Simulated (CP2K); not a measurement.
**PM6 run of CClF3 (SMILES FC(F)(F)Cl)**

What is the vertical electron affinity of CClF3 at PM6? 

Program for the calculation: CP2K 2026.2.

1 further run of the same task is left out (it didn't finish).

**The experiment to reproduce.**

From NIST CCCBDB, for the gas: dipole moment 0.5 D.

The results are compared with them further down.

**1. The system as given**

CClF3 has 5 atoms, charge 0, and is taken as a singlet. As SMILES, `FC(F)(F)Cl`. The shape is that of a PBE0-D4/def2-TZVP optimisation.

Bond lengths: F1–C2 1.322 Å, C2–F3 1.322 Å, C2–F4 1.322 Å, C2–Cl5 1.756 Å. Angles: F1–C2–F3 108.7°, F1–C2–F4 108.7°, F1–C2–Cl5 110.2°, F3–C2–F4 108.7°, F3–C2–Cl5 110.2°, F4–C2–Cl5 110.2°.

**2. Energy and gradient at PM6**

The input, calc.inp:

```
&GLOBAL
  PROJECT calc
  RUN_TYPE ENERGY_FORCE
  PRINT_LEVEL MEDIUM
&END

&FORCE_EVAL
  METHOD Quickstep
  &DFT
    &QS
      METHOD PM6
      EPS_DEFAULT 1.0E-10
      &SE
        &COULOMB
          CUTOFF [angstrom] 50
          RC_RANGE [angstrom] 0
        &END
        &EXCHANGE
          CUTOFF [angstrom] 50
          RC_RANGE [angstrom] 0
        &END
      &END
    &END
    &POISSON
      PERIODIC NONE
      POISSON_SOLVER ANALYTIC
    &END
    &SCF
      SCF_GUESS ATOMIC
      EPS_SCF 1.0E-06
      MAX_SCF 80
      &DIAGONALIZATION
        ALGORITHM STANDARD
      &END
      &MIXING
        METHOD DIRECT_P_MIXING
        ALPHA 0.4
      &END
    &END
    &PRINT
      &MOMENTS
        PERIODIC F
        REFERENCE COM
        MAX_MOMENT 1
      &END
      &MO ON
        ENERGIES T
        OCCUPATION_NUMBERS T
        NDIGITS 6
        &EACH
          QS_SCF 0
        &END
        ADD_LAST NUMERIC
      &END
      &HIRSHFELD OFF
      &END
    &END
  &END
  &SUBSYS
    &CELL
      ABC 10.1 10.5 10.1
      PERIODIC NONE
    &END
    &COORD
      F      5.482650     5.036950     6.092050
      C      5.266750     4.935350     4.792050
      F      4.019350     4.543250     4.598850
      F      6.080650     4.018850     4.297450
      Cl     5.545250     6.481150     4.007950
    &END
  &END
  &PRINT
    &FORCES ON
    &END
  &END
&END
```

Run with:

```
OMP_NUM_THREADS=1 cp2k.psmp -i calc.inp > calc.out 2>&1
```

The program printed:

```text
CP2K| version string:                                       CP2K version 2026.2
[...]
 GLOBAL| Method name                                                        CP2K
[...]
 GLOBAL| Run type                                                   ENERGY_FORCE
[...]
                             - Atoms:                                          5
[...]
                             - Spherical basis functions:                     25
[...]
 Number of electrons:                                                         32
[...]
     1 P_Mix/Diag. 0.40E+00    0.0     0.60820747       -62.0560673691 -6.21E+01
[...]
    18 DIIS/Diag.  0.23E-06    0.0     0.00000037       -65.8207657619 -7.80E-12
  *** SCF run converged in    18 steps ***
  Core-core repulsion energy [eV]:                           2535.26107468538703
  Core Hamiltonian energy [eV]:                             -2965.48226339900430
  Two-electron integral energy [eV]:                        -2721.70586833079506
  Electronic energy [eV]:                                   -4326.33519756440182
  Total energy [eV]:                                        -1791.07412287901479
  Atomic reference energy [eV]:                              1783.70876806118008
  Heat of formation [kcal/mol]:                              -169.84913053270233
[...]
 SE_DIPOLE| Moment [Debye]         -0.03059693      -0.16865571       0.08542978
 SE_DIPOLE| Derivative [a.u.]       0.00000000       0.00000000       0.00000000
 ENERGY| Total FORCE_EVAL ( QS ) energy [hartree]            -65.820765761881148
 FORCES| Atomic forces [hartree/bohr]
 FORCES|   Atom     x               y               z               |f|
 FORCES|      1 -6.43942089E-04 -9.81883690E-03  1.26531380E-02   1.60289151E-02
 FORCES|      2  2.97532620E-03  1.66229300E-02 -8.46510204E-03   1.88900059E-02
 FORCES|      3 -8.91581840E-03 -1.26133379E-02  4.18104850E-03   1.60021648E-02
 FORCES|      4  2.72602578E-03 -1.55686825E-02  2.47694919E-03   1.59984490E-02
 FORCES|      5  3.85840852E-03  2.13779273E-02 -1.08460336E-02   2.42804353E-02
 FORCES| Sum     9.99200722E-16  2.88657986E-15  8.88178420E-16
 FORCES| Total atomic force                                       3.18113286E-15
[...]
```

It took 0.2 s on 1 thread of Arm Neoverse V2, shared host.

**3. The doublet anion**

The input, molecule.inp:

```
&GLOBAL
  PROJECT_NAME molecule
  RUN_TYPE ENERGY_FORCE
  PRINT_LEVEL MEDIUM
&END
&FORCE_EVAL
  METHOD QUICKSTEP
  &DFT
    CHARGE -1
    MULTIPLICITY 2
    UKS T
    &QS
      METHOD PM6
      EPS_DEFAULT 1.0E-10
      &SE
        &COULOMB
          CUTOFF [angstrom] 50
          RC_RANGE [angstrom] 0
        &END
        &EXCHANGE
          CUTOFF [angstrom] 50
          RC_RANGE [angstrom] 0
        &END
      &END
    &END
    &POISSON
      PERIODIC NONE
      POISSON_SOLVER ANALYTIC
    &END
    &SCF
      SCF_GUESS ATOMIC
      EPS_SCF 1.0E-06
      MAX_SCF 40
      &OT ON
        MINIMIZER CG
        PRECONDITIONER FULL_ALL
      &END
      &OUTER_SCF
        EPS_SCF 1.0E-06
        MAX_SCF 8
      &END
    &END
    &PRINT
      &MOMENTS
        PERIODIC F
        REFERENCE COM
        MAX_MOMENT 1
      &END
      &MO_CUBES
        NLUMO 3
        NHOMO -1
        WRITE_CUBE F
      &END
      &HIRSHFELD OFF
      &END
    &END
  &END
  &SUBSYS
    &CELL
      ABC [angstrom] 10.1 10.5 10.1
      PERIODIC NONE
    &END
    &COORD
      F      5.482650     5.036950     6.092050
      C      5.266750     4.935350     4.792050
      F      4.019350     4.543250     4.598850
      F      6.080650     4.018850     4.297450
      Cl     5.545250     6.481150     4.007950
    &END
  &END
  &PRINT
    &FORCES ON
    &END
  &END
&END
```

Run with:

```
OMP_NUM_THREADS=1 cp2k.psmp -i molecule.inp > molecule.out 2>&1
```

The program printed:

```text
CP2K| version string:                                       CP2K version 2026.2
[...]
 GLOBAL| Method name                                                        CP2K
[...]
 GLOBAL| Run type                                                   ENERGY_FORCE
[...]
                             - Atoms:                                          5
[...]
                             - Spherical basis functions:                     25
[...]
 Number of electrons:                                                         17
[...]
     1 OT CG       0.15E+00    0.0     0.13334288       -62.2848229923 -6.23E+01
[...]
     8 OT CG       0.88E+00    0.0     0.00000078       -65.8774374875 -2.74E-09
  *** SCF run converged in     8 steps ***
  Core-core repulsion energy [eV]:                           2535.26107468538703
  Core Hamiltonian energy [eV]:                             -3041.14250980272982
  Two-electron integral energy [eV]:                        -2573.46960768501276
  Electronic energy [eV]:                                   -4327.87731364523552
  Total energy [eV]:                                        -1792.61623895984894
  Atomic reference energy [eV]:                              1783.70876806118008
  Heat of formation [kcal/mol]:                              -205.41117499469456
[...]
 SE_DIPOLE| Moment [Debye]          0.28204437       1.56589461      -0.79456032
 SE_DIPOLE| Derivative [a.u.]       0.00000000       0.00000000       0.00000000
 *** WARNING in qs_scf_post_se.F:140 :: Printing of MO cube files not ***
 *** implemented for Semi-Empirical method.                           ***
 ENERGY| Total FORCE_EVAL ( QS ) energy [hartree]            -65.877437487731783
 FORCES| Atomic forces [hartree/bohr]
 FORCES|   Atom     x               y               z               |f|
 FORCES|      1 -2.96262081E-04 -2.21212385E-02  3.64439924E-02   4.26333384E-02
 FORCES|      2  1.14452171E-03  6.43709639E-03 -3.29596564E-03   7.32185286E-03
 FORCES|      3 -2.75707075E-02 -3.13256713E-02  8.58166251E-03   4.26038323E-02
 FORCES|      4  1.08432746E-02 -4.10968144E-02  2.96304175E-03   4.26063889E-02
 FORCES|      5  1.58791733E-02  8.81066278E-02 -4.46927310E-02   1.00061812E-01
 FORCES| Sum     2.49800181E-16 -5.55111512E-16  0.00000000E+00
 FORCES| Total atomic force                                       6.08727296E-16
[...]
```

Run time: 0.93 s. Hardware: 1 thread of Arm Neoverse V2, shared host.

**4. Summary of results**

At PM6:

| quantity | value |
| --- | --- |
| singlet CClF3: total energy | -65.82077 Eh |
| singlet CClF3: dipole moment | 0.19 D |
| singlet CClF3: HOMO energy | -12.26 eV |
| singlet CClF3: heat of formation at this unrelaxed shape | -169.8 kcal/mol |
| singlet CClF3: largest force on an atom | 1.249 eV/Å |
| doublet anion: total energy | -65.87744 Eh |
| doublet anion: heat of formation at this unrelaxed shape | -205.4 kcal/mol |
| doublet anion: largest force on an atom | 5.145 eV/Å |
| vertical electron affinity (to the doublet anion) | 1.542 eV |

At fixed nuclei the extra electron is bound by 1.54 eV (149 kJ/mol). The largest force (singlet CClF3) is 1.25 eV/Å: the shape isn't a stationary point for this species at this level. A minimal valence basis can't be trusted even for the sign of an electron affinity. The measured dipole moment is 0.50 D (NIST CCCBDB); the computed value is 0.31 D (62 %) too low.
